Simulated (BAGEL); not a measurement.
**C2H3N (isocyanomethane): PBE0/def2-SVPD (density fitting with cc-pvqz-jkfit)**

Aim: the energy change on altering one bond length of C2H3N (isocyanomethane) at PBE0/def2-SVPD (density fitting with cc-pvqz-jkfit), from 2 runs. 

The results are computed with BAGEL 1.2.2.

1 further run of the same task is left out (it didn't finish).

**The experiment to reproduce.**

From NIST CCCBDB, for the gas: dipole moment 3.85 D.

The runs below are set against these values where they give the same quantity.

### 1 The system as given

The species is C2H3N (6 atoms), meant as a singlet with charge 0. SMILES: `[C-]#[N+]C`. The coordinates come from a PBE0-D4/def2-TZVP relaxation.

Bond lengths: C1–N2 1.164 Å, N2–C3 1.409 Å, C3–H4 1.091 Å, C3–H5 1.091 Å, C3–H6 1.091 Å. Angles: C1–N2–C3 180.0°, N2–C3–H4 109.9°, N2–C3–H5 109.9°, N2–C3–H6 109.9°, H4–C3–H5 109.1°, H4–C3–H6 109.1°, H5–C3–H6 109.1°.

### 2 The energy at PBE0/def2-SVPD (density fitting with cc-pvqz-jkfit)

job.json reads:

```json
{ "bagel" : [

{
  "title" : "molecule",
  "basis" : "def2-svpd.json",
  "df_basis" : "cc-pvqz-jkfit",
  "angstrom" : "true",
  "geometry" : [
    { "atom" : "C", "xyz" : [       0.799440,      -1.723200,       0.884040 ] },
    { "atom" : "N", "xyz" : [       0.355210,      -0.765800,       0.392860 ] },
    { "atom" : "C", "xyz" : [      -0.182520,       0.393390,      -0.201820 ] },
    { "atom" : "H", "xyz" : [      -1.130780,       0.156250,      -0.686030 ] },
    { "atom" : "H", "xyz" : [       0.510850,       0.783150,      -0.948300 ] },
    { "atom" : "H", "xyz" : [      -0.352210,       1.156210,       0.559240 ] }
  ]
},

{
  "title" : "ks",
  "xc_func" : "pbe0"
},

{
  "title" : "print",
  "file" : "orbitals.molden",
  "orbitals" : "true"
}

]}
```

The basis set def2-SVPD is read from a file made from the Basis Set Exchange's data (not shown).

The run is started by

```
$ BAGEL_NUM_THREADS=1 BAGEL job.json > job.out
```

The program printed:

```text
* using 1 threads per process

  ===============================================================
  ===============================================================

  *** Geometry ***

  { "atom" : "C", "xyz" : [      1.510723,     -3.256376,      1.670593 ] },
  { "atom" : "N", "xyz" : [      0.671250,     -1.447152,      0.742398 ] },
  { "atom" : "C", "xyz" : [     -0.344913,      0.743399,     -0.381385 ] },
  { "atom" : "H", "xyz" : [     -2.136865,      0.295270,     -1.296409 ] },
  { "atom" : "H", "xyz" : [      0.965367,      1.479939,     -1.792027 ] },
  { "atom" : "H", "xyz" : [     -0.665580,      2.184920,      1.056810 ] },

  Number of auxiliary basis functions:      471

  Since a DF basis is specified, we compute 2- and 3-index integrals:
    o Being stored without compression. Storage requirement is 0.027 GB

  Number of basis functions:       84
  Number of electrons      :       22

    * METHOD: MOLECULE                             0.19

  *** Kohn-Sham DFT ***

    * Removing 9431 points whose weight is below 1.00e-10
    * Grid points: 80005

  === Nuclear Repulsion ===
    60.3515969150

       - DIIS with orbital gradients will be used.

  === KS iteration (pbe0 / def2-svpd.json) ===
      0       -111.75240726          0.13445150           0.20
      1       -113.37974180          0.14886319           0.20
      2       -117.49081790          0.14680237           0.20
      3       -128.72450125          0.10484007           0.20
      4       -132.07399660          0.03479038           0.20
      5       -132.36869214          0.01750497           0.21
      6       -132.41800435          0.01300761           0.20
      7       -132.42177576          0.01094735           0.21
      8       -132.44934246          0.00676152           0.20
      9       -132.46123786          0.00039909           0.21
     10       -132.46129090          0.00004277           0.20
     11       -132.46129140          0.00000473           0.21
     12       -132.46129141          0.00000108           0.21
     13       -132.46129141          0.00000015           0.21
     14       -132.46129141          0.00000002           0.21
     15       -132.46129141          0.00000000           0.21
    * SCF iteration converged.

    * Permanent dipole moment:
           (    0.588326,    -1.268177,     0.650611) a.u.

    * METHOD: KS                                   3.63

    * METHOD: PRINT                                0.02

  ===============================================================
```

Run time: 4.2 s. Hardware: 1 thread of Arm Neoverse V1, shared host; peak memory 0.32 GiB.

### 3 The distorted shape

dft.json reads:

```json
{ "bagel": [

{
  "title": "molecule",
  "basis": "def2-svpd.json",
  "df_basis": "cc-pvqz-jkfit",
  "angstrom": true,
  "geometry": [
    { "atom": "C", "xyz": [    1.083946,   -1.652051,    1.029317 ] },
    { "atom": "N", "xyz": [    0.639716,   -0.694651,    0.538137 ] },
    { "atom": "C", "xyz": [    0.101986,    0.464539,   -0.056543 ] },
    { "atom": "H", "xyz": [   -1.130780,    0.156250,   -0.686030 ] },
    { "atom": "H", "xyz": [    0.795356,    0.854299,   -0.803023 ] },
    { "atom": "H", "xyz": [   -0.067704,    1.227359,    0.704517 ] }
  ]
},
{
  "title": "ks",
  "xc_func": "pbe0"
},
{
  "title": "print",
  "file": "orbitals.molden",
  "orbitals": true
}

]}
```

The basis set def2-SVPD is read from a file made from the Basis Set Exchange's data (not shown).

The run is started by

```
$ BAGEL_NUM_THREADS=1 BAGEL dft.json > dft.out
```

The program printed:

```text
* using 1 threads per process

  ===============================================================
  ===============================================================

  *** Geometry ***

  { "atom" : "C", "xyz" : [      2.048361,     -3.121924,      1.945127 ] },
  { "atom" : "N", "xyz" : [      1.208888,     -1.312700,      1.016932 ] },
  { "atom" : "C", "xyz" : [      0.192726,      0.877851,     -0.106851 ] },
  { "atom" : "H", "xyz" : [     -2.136865,      0.295270,     -1.296409 ] },
  { "atom" : "H", "xyz" : [      1.503005,      1.614391,     -1.517494 ] },
  { "atom" : "H", "xyz" : [     -0.127942,      2.319372,      1.331344 ] },

  Number of auxiliary basis functions:      471

  Since a DF basis is specified, we compute 2- and 3-index integrals:
    o Being stored without compression. Storage requirement is 0.027 GB

  Number of basis functions:       84
  Number of electrons      :       22

    * METHOD: MOLECULE                             0.19

  *** Kohn-Sham DFT ***

    * Removing 9042 points whose weight is below 1.00e-10
    * Grid points: 80394

  === Nuclear Repulsion ===
    59.3316343111

       - DIIS with orbital gradients will be used.

  === KS iteration (pbe0 / def2-svpd.json) ===
      0       -111.74629018          0.13320750           0.20
      1       -113.07100777          0.14166792           0.20
      2       -117.05031532          0.14328667           0.20
      3       -127.33434513          0.11591679           0.20
      4       -129.88932142          0.06276855           0.20
      5       -131.67359834          0.04782151           0.20
      6       -132.21850118          0.02451724           0.20
      7       -132.41191124          0.00588181           0.20
      8       -132.42012417          0.00366691           0.20
      9       -132.42402910          0.00160143           0.20
     10       -132.42475068          0.00069497           0.20
     11       -132.42488327          0.00006196           0.20
     12       -132.42488444          0.00000530           0.21
     13       -132.42488445          0.00000155           0.20
     14       -132.42488445          0.00000059           0.21
     15       -132.42488445          0.00000033           0.21
     16       -132.42488445          0.00000007           0.21
     17       -132.42488445          0.00000005           0.20
     18       -132.42488445          0.00000001           0.20
    * SCF iteration converged.

    * Permanent dipole moment:
           (    0.529420,    -1.235538,     0.608803) a.u.

    * METHOD: KS                                   4.18

    * METHOD: PRINT                                0.02

  ===============================================================
```

Wall time 4.8 s (1 thread of Arm Neoverse V1, shared host); peak memory 0.32 GiB.

### 4 Outcome

At PBE0/def2-SVPD (density fitting with cc-pvqz-jkfit):

| quantity | value |
| --- | --- |
| first shape: total energy | -132.46129 Eh |
| first shape: dipole moment | 3.92 D |
| first shape: HOMO energy | -8.59 eV |
| first shape: LUMO energy | 0.50 eV |
| first shape: HOMO–LUMO gap | 9.10 eV |
| distorted shape: total energy | -132.42488 Eh |
| distorted shape: dipole moment | 3.75 D |
| distorted shape: HOMO energy | -8.66 eV |
| distorted shape: LUMO energy | -0.42 eV |
| distorted shape: HOMO–LUMO gap | 8.24 eV |
| energy change with the C3–H4 bond stretched from 1.091 to 1.418 Å | 0.991 eV |

With the C3–H4 bond stretched from 1.091 to 1.418 Å the energy rises by 0.99 eV (22.8 kcal/mol). The first shape isn't relaxed at this level, so the change isn't measured from a minimum. Experiment gives 3.85 D for the dipole moment (NIST CCCBDB), so the computed value is 0.07 D (1.8 %) too high.
